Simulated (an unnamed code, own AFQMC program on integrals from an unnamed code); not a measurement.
# CO+ (doublet): quantum Monte Carlo beside coupled cluster, cc-pVQZ

Aim: compute CO+ (doublet) with auxiliary-field quantum Monte Carlo on the same integrals as coupled cluster, and set the energies side by side.

Computed with the unnamed code, Gaussian basis, and an in-house AFQMC program on its integrals; all values are calculated. Level: cc-pVQZ, frozen cores.

The runs, in order: PBE (unrestricted); r2SCAN (unrestricted); PBE0 (unrestricted); B3LYP (unrestricted); wB97M-V (unrestricted); B2PLYP (unrestricted); CCSD(T) on UHF; CCSD(T) on UHF; CCSD(T) on UHF; Phaseless AFQMC, CISD trial on UHF; CCSD(T) on ROHF; Phaseless AFQMC, CISD trial on ROHF.

3 further runs of the same task are left out: 3 that didn't finish.

### Step 1. What is computed

The geometry is a PBE0/def2-TZVP stationary point (not a proven minimum) of the parent state, kept for this charge and spin.

2 atoms, charge 1, spin multiplicity 2.

Atoms are counted from 1 here; the program's logs count them from 0.

Bond lengths: O1–C2 1.196 Å.

### Step 2. PBE (unrestricted)

The input, in.yaml:

```yaml
crystal:
  periodic: [false, false, false]
  atoms:
    - {symbol: O, position_ang: [0.000000, 0.000000, 0.000000]}
    - {symbol: C, position_ang: [0.000000, 0.000000, 1.195530]}
basis:
  gaussian: {orbitals: cc-pVQZ}
total_charge: 1
magnetization: {spin_polarized: true, initial_magnetization: 1}
hamiltonian: {xc: {name: PBE}}
output: {orbitals: {seedname: orbitals}}
```

The run is started by

```
> dft run in.yaml --threads 1 --pin off --events-out ev --progress --plain --max-ram 5632MiB --backend cpu
```

The log of the run:

```text
Functional definition: PBE
  name "PBE"
  cite "Perdew, Burke & Ernzerhof, Phys. Rev. Lett. 77, 3865 (1996) doi:10.1103/PhysRevLett.77.3865"
  parent pbe
  parameter kappa = 0.804
  parameter beta = 0.06672455060314922
  exchange = pbe_x(kappa = kappa, mu = beta*pi^2/3)
  correlation = pbe_c(beta = beta)
364 factors; their error is unknown
mean field evaluation 1: about -3046.9525 eV, gradient 7.9e1 eV
mean field evaluation 2: about -2887.7718 eV, gradient 1.7e2 eV
mean field evaluation 4: about -3066.7032 eV, gradient 1.2e1 eV
mean field evaluation 8: about -3067.2549 eV, gradient 3.3e-2 eV
mean field evaluation 16: about -3067.2486 eV, gradient 9.2e-6 eV
mean field -3067.24864932 eV, -112.7193088067 hartree, gradient 9.2e-6 eV, S^2 0.766666; 0 other end points of the search recorded, 0 dependent functions left out
reference -3067.24866968 eV, -112.7193095551 hartree; 7, 6 occupied and 103, 104 virtual orbitals, 364 factors
Total energy: -3067.24866968 eV, -112.7193095551 hartree
```

Run time: 0.75 s. Hardware: 1 thread of AMD EPYC 7R13 (Zen 3), shared host; peak memory 2 GiB.

From the report: ⟨S²⟩ of the determinant 0.767 (pure doublet: 0.75).

### Step 3. r2SCAN (unrestricted)

Changes to in.yaml since step 2:

```diff
@@ -9,3 +9,2 @@
 magnetization: {spin_polarized: true, initial_magnetization: 1}
-hamiltonian: {xc: {name: PBE}}
-output: {orbitals: {seedname: orbitals}}
+hamiltonian: {xc: {name: r2SCAN}}
```

The command is unchanged.

The log of the run:

```text
Functional definition: r2SCAN
  name "r2SCAN"
  cite "Furness, Kaplan, Ning, Perdew & Sun, J. Phys. Chem. Lett. 11, 8208 (2020) doi:10.1021/acs.jpclett.0c02405"
  cite "Furness, Kaplan, Ning, Perdew & Sun, J. Phys. Chem. Lett. 11, 9248 (2020) doi:10.1021/acs.jpclett.0c03077"
  parent r2scan
  parameter k0 = 0.174
  parameter k1 = 0.065
  parameter a1 = 4.9479
  exchange = r2scan_x(k0 = k0, k1 = k1, a1 = a1)
  correlation = r2scan_c
364 factors; their error is unknown
mean field evaluation 1: about -3050.9029 eV, gradient 7.4e1 eV
mean field evaluation 2: about -2910.2103 eV, gradient 1.6e2 eV
mean field evaluation 4: about -3068.7105 eV, gradient 7.4e0 eV
mean field evaluation 8: about -3068.9207 eV, gradient 7.2e-2 eV
mean field evaluation 16: about -3068.9164 eV, gradient 7.1e-6 eV
mean field -3068.91635437 eV, -112.7805958370 hartree, gradient 2.4e-5 eV, S^2 0.791628; 0 other end points of the search recorded, 0 dependent functions left out
reference -3068.91636055 eV, -112.7805960639 hartree; 7, 6 occupied and 103, 104 virtual orbitals, 364 factors
Total energy: -3068.91636055 eV, -112.7805960639 hartree
```

It took 1.5 s on 1 thread of AMD EPYC 7R13 (Zen 3), shared host; peak memory 2 GiB.

From the report: ⟨S²⟩ of the determinant 0.792 (pure doublet: 0.75).

### Step 4. PBE0 (unrestricted)

Changes to in.yaml since step 3:

```diff
@@ -9,2 +9,3 @@
 magnetization: {spin_polarized: true, initial_magnetization: 1}
-hamiltonian: {xc: {name: r2SCAN}}
+hamiltonian: {xc: {name: PBE0}}
+output: {orbitals: {seedname: orbitals}}
```

Same command.

The log of the run:

```text
Functional definition: PBE0
  name "PBE0"
  cite "Adamo & Barone, J. Chem. Phys. 110, 6158 (1999) doi:10.1063/1.478522"
  cite "Perdew, Burke & Ernzerhof, Phys. Rev. Lett. 77, 3865 (1996) doi:10.1103/PhysRevLett.77.3865"
  parent pbe
  parameter a = 0.25
  parameter kappa = 0.804
  parameter beta = 0.06672455060314922
  exchange = (1 - a)*pbe_x(kappa = kappa, mu = beta*pi^2/3) + a*exact_x
  correlation = pbe_c(beta = beta)
375 factors; their error is unknown
mean field evaluation 1: about -3050.6196 eV, gradient 7.0e1 eV
mean field evaluation 2: about -2930.9038 eV, gradient 1.6e2 eV
mean field evaluation 4: about -3066.8013 eV, gradient 3.6e0 eV
mean field evaluation 8: about -3066.8616 eV, gradient 7.0e-2 eV
mean field evaluation 16: about -3066.8609 eV, gradient 1.5e-5 eV
mean field -3066.86091952 eV, -112.7050599993 hartree, gradient 1.5e-5 eV, S^2 0.783570; 0 other end points of the search recorded, 0 dependent functions left out
reference -3066.86093457 eV, -112.7050605526 hartree; 7, 6 occupied and 103, 104 virtual orbitals, 375 factors
Total energy: -3066.86093457 eV, -112.7050605526 hartree
```

Wall time 0.81 s (1 thread of AMD EPYC 7R13 (Zen 3), shared host); peak memory 2 GiB.

From the report: ⟨S²⟩ of the determinant 0.784 (pure doublet: 0.75).

### Step 5. B3LYP (unrestricted)

Changes to in.yaml since step 4:

```diff
@@ -9,3 +9,2 @@
 magnetization: {spin_polarized: true, initial_magnetization: 1}
-hamiltonian: {xc: {name: PBE0}}
-output: {orbitals: {seedname: orbitals}}
+hamiltonian: {xc: {name: B3LYP}}
```

Same command.

The log of the run:

```text
Functional definition: B3LYP
  name "B3LYP"
  cite "Stephens, Devlin, Chabalowski & Frisch, J. Phys. Chem. 98, 11623 (1994) doi:10.1021/j100096a001"
  cite "Becke, Phys. Rev. A 38, 3098 (1988) doi:10.1103/PhysRevA.38.3098"
  cite "Lee, Yang & Parr, Phys. Rev. B 37, 785 (1988) doi:10.1103/PhysRevB.37.785"
  cite "Vosko, Wilk & Nusair, Can. J. Phys. 58, 1200 (1980) doi:10.1139/p80-159"
  parameter a0 = 0.2
  parameter ax = 0.72
  parameter ac = 0.81
  exchange = (1 - a0 - ax)*slater_x + ax*b88_x + a0*exact_x
  correlation = (1 - ac)*vwn_rpa_c + ac*lyp_c
364 factors; their error is unknown
mean field evaluation 1: about -3052.3658 eV, gradient 7.4e1 eV
mean field evaluation 2: about -2920.1654 eV, gradient 1.7e2 eV
mean field evaluation 4: about -3070.2069 eV, gradient 4.8e0 eV
mean field evaluation 8: about -3070.2937 eV, gradient 6.0e-2 eV
mean field evaluation 16: about -3070.2923 eV, gradient 3.2e-5 eV
mean field -3070.29230261 eV, -112.8311610021 hartree, gradient 3.2e-5 eV, S^2 0.770113; 0 other end points of the search recorded, 0 dependent functions left out
reference -3070.29243652 eV, -112.8311659233 hartree; 7, 6 occupied and 103, 104 virtual orbitals, 364 factors
Total energy: -3070.29243652 eV, -112.8311659233 hartree
```

It took 0.81 s on 1 thread of AMD EPYC 7R13 (Zen 3), shared host; peak memory 2 GiB.

From the report: ⟨S²⟩ of the determinant 0.770 (pure doublet: 0.75).

### Step 6. wB97M-V (unrestricted)

Changes to in.yaml since step 5:

```diff
@@ -9,2 +9,3 @@
 magnetization: {spin_polarized: true, initial_magnetization: 1}
-hamiltonian: {xc: {name: B3LYP}}
+hamiltonian: {xc: {name: wB97M-V}}
+output: {orbitals: {seedname: orbitals}}
```

Launched as before.

The log of the run:

```text
Functional definition: wB97M-V
  name "wB97M-V"
  cite "Mardirossian & Head-Gordon, J. Chem. Phys. 144, 214110 (2016) doi:10.1063/1.4952647"
  cite "Becke, J. Chem. Phys. 107, 8554 (1997) doi:10.1063/1.475007"
  cite "Vydrov & Van Voorhis, J. Chem. Phys. 133, 244103 (2010) doi:10.1063/1.3521275"
  # Of w^i u^j: cxij and so on, Table III.
  parameter omega = 0.3/bohr
  parameter cx = 0.15
  parameter cx01 = 1.007
  parameter cx10 = 0.259
  parameter css00 = 0.443
  parameter css04 = -1.437
  parameter css10 = -4.535
  parameter css20 = -3.390
  parameter css43 = 4.278
  parameter cos00 = 1.000
  parameter cos10 = 1.358
  parameter cos20 = 2.924
  parameter cos21 = -8.812
  parameter cos60 = -1.390
  parameter cos61 = 9.142
  parameter b = 6.0
  parameter c = 0.01
  gx(w, u) = 1 - cx + cx01*u + cx10*w
  gss(w, u) = css00 + css04*u^4 + css10*w + css20*w^2 + css43*w^4*u^3
  gos(w, u) = cos00 + cos10*w + (cos20 + cos21*u)*w^2 + (cos60 + cos61*u)*w^6
  exchange = spin_sum(e_x_unif_sr(omega)*gx(b97_w, b97_u_x)) + cx*exact_x_sr(omega) + exact_x_lr(omega)
  correlation = spin_sum(e_c_pw_mod_same_spin*gss(b97_w, b97_u_same))
      + integral(e_c_pw_mod_opposite_spin*gos(b97_w_opposite, b97_u_opposite)) + vv10(b, c)
364 factors; their error is unknown
75 factors; integrals over basis functions are off by at most 3.5e-5 eV
mean field evaluation 1: about -3055.5120 eV, gradient 6.4e1 eV
mean field evaluation 2: about -2988.7470 eV, gradient 1.4e2 eV
mean field evaluation 4: about -3069.5124 eV, gradient 1.8e0 eV
mean field evaluation 8: about -3069.5598 eV, gradient 8.7e-2 eV
mean field evaluation 16: about -3069.5581 eV, gradient 4.0e-5 eV
mean field -3069.55807047 eV, -112.8041784687 hartree, gradient 4.0e-5 eV, S^2 0.771626; 0 other end points of the search recorded, 0 dependent functions left out
reference -3069.55809304 eV, -112.8041792979 hartree; 7, 6 occupied and 103, 104 virtual orbitals, 364 factors
Total energy: -3069.55809304 eV, -112.8041792979 hartree
```

Wall time 2.2 s (1 thread of AMD EPYC 7R13 (Zen 3), shared host); peak memory 2 GiB.

From the report: ⟨S²⟩ of the determinant 0.772 (pure doublet: 0.75).

### Step 7. B2PLYP (unrestricted)

Changes to in.yaml since step 6:

```diff
@@ -9,3 +9,3 @@
 magnetization: {spin_polarized: true, initial_magnetization: 1}
-hamiltonian: {xc: {name: wB97M-V}}
-output: {orbitals: {seedname: orbitals}}
+hamiltonian: {xc: {name: B2PLYP}}
+correlation: {electrons: outside_noble_gas}
```

Same command.

The log of the run:

```text
Functional definition: B2PLYP
  name "B2PLYP"
  cite "Grimme, J. Chem. Phys. 124, 034108 (2006) doi:10.1063/1.2148954"
  cite "Becke, Phys. Rev. A 38, 3098 (1988) doi:10.1103/PhysRevA.38.3098"
  cite "Lee, Yang & Parr, Phys. Rev. B 37, 785 (1988) doi:10.1103/PhysRevB.37.785"
  parameter a = 0.53
  parameter c = 0.27
  exchange = (1 - a)*b88_x + a*exact_x
  correlation = (1 - c)*lyp_c + c*(mp2_os + mp2_ss)
681 factors; integrals over basis functions are off by at most 5.9e-4 eV
mean field evaluation 1: about -3051.8419 eV, gradient 6.2e1 eV
mean field evaluation 2: about -3051.8426 eV, gradient 6.2e1 eV
mean field evaluation 4: about -3064.6273 eV, gradient 1.0e1 eV
mean field evaluation 8: about -3065.2147 eV, gradient 4.6e-1 eV
mean field evaluation 16: about -3065.2354 eV, gradient 2.8e-4 eV
mean field evaluation 32: about -3051.6253 eV, gradient 1.5e1 eV
mean field evaluation 64: about -3061.7044 eV, gradient 1.1e1 eV
mean field -3065.23544791 eV, -112.6453250197 hartree, gradient 1.2e-6 eV, S^2 0.823926; 0 other end points of the search recorded, 0 dependent functions left out
2 core orbitals not correlated: weight in the atoms' cores, before any rotation towards them, 1.000 or more for the frozen orbitals, at most 0.000 for the correlated occupied ones
reference -3065.23553200 eV, -112.6453281099 hartree; 5, 4 occupied and 103, 104 virtual orbitals, 681 factors
second order -12.85792853 eV of doubles, -0.00000000 eV of singles
Total energy: -3068.70717271 eV, -112.7729085525 hartree
```

Wall time 2.9 s (1 thread of AMD EPYC 7R13 (Zen 3), shared host); peak memory 2 GiB.

From the report: ⟨S²⟩ of the determinant 0.824 (pure doublet: 0.75).

### Step 8. CCSD(T) on UHF

Changes to in.yaml since step 7:

```diff
@@ -9,3 +9,2 @@
 magnetization: {spin_polarized: true, initial_magnetization: 1}
-hamiltonian: {xc: {name: B2PLYP}}
-correlation: {electrons: outside_noble_gas}
+correlation: {method: ccsd_t, electrons: outside_noble_gas, hamiltonian_folder: ham}
```

The run is started by

```
> dft run in.yaml --threads 1 --pin off --events-out ev --progress --plain --max-ram 16896MiB --backend cuda --devices 0, --max-vram 18GiB
```

The log of the run:

```text
Functional definition: HF
  name "HF"
  cite "Fock, Z. Phys. 61, 126 (1930) doi:10.1007/BF01340294"
  parent pbe
  exchange = exact_x
  correlation = 0
681 factors; integrals over basis functions are off by at most 5.9e-4 eV
mean field evaluation 1: about -3045.9608 eV, gradient 4.9e1 eV
mean field evaluation 2: about -3045.9613 eV, gradient 4.9e1 eV
mean field evaluation 4: about -3054.8592 eV, gradient 4.2e0 eV
mean field evaluation 8: about -3055.2277 eV, gradient 1.2e0 eV
mean field evaluation 16: about -3055.5562 eV, gradient 5.3e-7 eV
mean field evaluation 32: about -3053.4948 eV, gradient 5.0e0 eV
mean field evaluation 64: about -3055.5562 eV, gradient 1.0e-5 eV
mean field evaluation 96: about -3054.3923 eV, gradient 2.0e-1 eV
mean field evaluation 128: about -3050.2974 eV, gradient 5.7e-4 eV
mean field evaluation 160: about -3048.6509 eV, gradient 1.3e1 eV
mean field evaluation 192: about -3048.5019 eV, gradient 1.2e-1 eV
mean field evaluation 224: about -3048.4190 eV, gradient 2.8e0 eV
mean field evaluation 256: about -3052.9062 eV, gradient 7.3e0 eV
mean field evaluation 288: about -3044.1820 eV, gradient 4.3e0 eV
mean field evaluation 320: about -3043.5294 eV, gradient 1.6e-1 eV
mean field -3055.55619666 eV, -112.2896190969 hartree, gradient 5.0e-7 eV, S^2 1.250354; 6 other end points of the search recorded, 0 dependent functions left out
determinant -3055.55619666 eV, -112.2896190969 hartree, with singles and doubles -3065.10432643 eV, -112.6405063939 hartree
determinant -3054.39335795 eV, -112.2468855625 hartree, with singles and doubles -3063.22957150 eV, -112.5716104209 hartree
2 core orbitals not correlated: weight in the atoms' cores, before any rotation towards them, 1.000 or more for the frozen orbitals, at most 0.000 for the correlated occupied ones
reference -3055.55619666 eV, -112.2896190969 hartree; 5, 4 occupied and 103, 104 virtual orbitals, 681 factors
second order -8.72583366 eV of doubles, -0.00000000 eV of singles
cycle   1  -9.44114041 eV  change    -1.2e0 eV  update   3.0e-2
cycle   2  -9.50212116 eV  change   -6.1e-2 eV  update   1.0e-2
cycle   3  -9.51198431 eV  change   -9.9e-3 eV  update   6.0e-3
cycle   4  -9.53949782 eV  change   -2.8e-2 eV  update   3.4e-3
cycle   5  -9.55331542 eV  change   -1.4e-2 eV  update   1.6e-3
cycle   6  -9.55659948 eV  change   -3.3e-3 eV  update   5.1e-4
cycle   7  -9.55745247 eV  change   -8.5e-4 eV  update   2.0e-4
cycle   8  -9.55773744 eV  change   -2.8e-4 eV  update   1.0e-4
cycle   9  -9.55763096 eV  change    1.1e-4 eV  update   4.2e-5
cycle  10  -9.55760355 eV  change    2.7e-5 eV  update   1.6e-5
cycle  11  -9.55759989 eV  change    3.7e-6 eV  update   5.3e-6
perturbative correction -0.53664704 eV, -0.0197214149 hartree
WARN: the results are in doubt because among natural orbitals full CI differs from the method by -0.098 eV
Total energy: -3065.65044359 eV, -112.6605758293 hartree
In doubt: among natural orbitals full CI differs from the method by -0.098 eV
```

Wall time 17 s (1 × NVIDIA H100 80GB HBM3 with 1 thread of AMD EPYC 7R13 (Zen 3), shared host); peak host memory 2 GiB.

From the report: ⟨S²⟩ of the determinant 1.250 (pure doublet: 0.75); correlation -10.0942 eV; T1 0.082; largest double amplitude 0.10. The determinant is far from a pure spin state, so its energy mixes those of several spin states (harmless only where they are near-degenerate, as at dissociation). Mind the lines of doubt at the end of the log.

This run also writes the integrals to the folder ham.

### Step 9. CCSD(T) on UHF

The input, in.yaml:

```yaml
crystal:
  periodic: [false, false, false]
  atoms:
    - {symbol: O, position_ang: [0.000000, 0.000000, 0.000000]}
    - {symbol: C, position_ang: [0.000000, 0.000000, 1.195530]}
basis:
  gaussian: {orbitals: def2-TZVPP}
total_charge: 1
magnetization: {spin_polarized: true, initial_magnetization: 1}
correlation: {method: ccsd_t, electrons: outside_noble_gas}
```

Same command.

The log of the run:

```text
Functional definition: HF
  name "HF"
  cite "Fock, Z. Phys. 61, 126 (1930) doi:10.1007/BF01340294"
  parent pbe
  exchange = exact_x
  correlation = 0
403 factors; integrals over basis functions are off by at most 1.2e-3 eV
mean field evaluation 1: about -3045.8766 eV, gradient 4.9e1 eV
mean field evaluation 2: about -3045.8791 eV, gradient 4.9e1 eV
mean field evaluation 4: about -3054.7740 eV, gradient 4.1e0 eV
mean field evaluation 8: about -3055.1437 eV, gradient 1.3e0 eV
mean field evaluation 16: about -3055.4687 eV, gradient 1.1e-5 eV
mean field evaluation 32: about -3055.4662 eV, gradient 2.6e-1 eV
mean field evaluation 64: about -3055.3948 eV, gradient 9.7e-1 eV
mean field evaluation 96: about -3054.2983 eV, gradient 1.6e-4 eV
mean field evaluation 128: about -3049.2277 eV, gradient 3.1e-1 eV
mean field evaluation 160: about -3045.4507 eV, gradient 1.9e1 eV
mean field evaluation 192: about -3048.3913 eV, gradient 2.0e-1 eV
mean field evaluation 224: about -3046.4478 eV, gradient 4.6e-1 eV
mean field evaluation 256: about -3044.0421 eV, gradient 2.2e0 eV
mean field evaluation 288: about -3043.4525 eV, gradient 1.9e0 eV
mean field -3055.46874963 eV, -112.2864054778 hartree, gradient 2.8e-6 eV, S^2 1.249554; 4 other end points of the search recorded, 0 dependent functions left out
determinant -3055.46874963 eV, -112.2864054778 hartree, with singles and doubles -3064.40550140 eV, -112.6148250477 hartree
determinant -3054.29834895 eV, -112.2433940460 hartree, with singles and doubles -3062.47515306 eV, -112.5438860547 hartree
2 core orbitals not correlated: weight in the atoms' cores, before any rotation towards them, 1.000 or more for the frozen orbitals, at most 0.000 for the correlated occupied ones
reference -3055.46874963 eV, -112.2864054778 hartree; 5, 4 occupied and 55, 56 virtual orbitals, 403 factors
second order -8.10733485 eV of doubles, -0.00000000 eV of singles
cycle   1  -8.92136477 eV  change   -8.3e-1 eV  update   2.8e-2
cycle   2  -8.96432992 eV  change   -4.3e-2 eV  update   8.8e-3
cycle   3  -8.97678462 eV  change   -1.2e-2 eV  update   4.9e-3
cycle   4  -8.99742713 eV  change   -2.1e-2 eV  update   2.8e-3
cycle   5  -9.00870744 eV  change   -1.1e-2 eV  update   1.4e-3
cycle   6  -9.01198355 eV  change   -3.3e-3 eV  update   4.3e-4
cycle   7  -9.01236836 eV  change   -3.8e-4 eV  update   1.5e-4
cycle   8  -9.01261431 eV  change   -2.5e-4 eV  update   7.7e-5
cycle   9  -9.01256523 eV  change    4.9e-5 eV  update   3.2e-5
cycle  10  -9.01254706 eV  change    1.8e-5 eV  update   1.3e-5
cycle  11  -9.01253921 eV  change    7.8e-6 eV  update   4.7e-6
perturbative correction -0.48765091 eV, -0.0179208405 hartree
WARN: the results are in doubt because among natural orbitals full CI differs from the method by -0.098 eV
Total energy: -3064.96893975 eV, -112.6355310254 hartree
In doubt: among natural orbitals full CI differs from the method by -0.098 eV
```

Run time: 11 s. Hardware: 1 × NVIDIA H100 80GB HBM3 with 1 thread of AMD EPYC 7R13 (Zen 3), shared host; peak host memory 2 GiB.

From the report: ⟨S²⟩ of the determinant 1.250 (pure doublet: 0.75); correlation -9.5002 eV; T1 0.082; largest double amplitude 0.10. Mind the lines of doubt at the end of the log.

(Continued in part 2 of 2.)
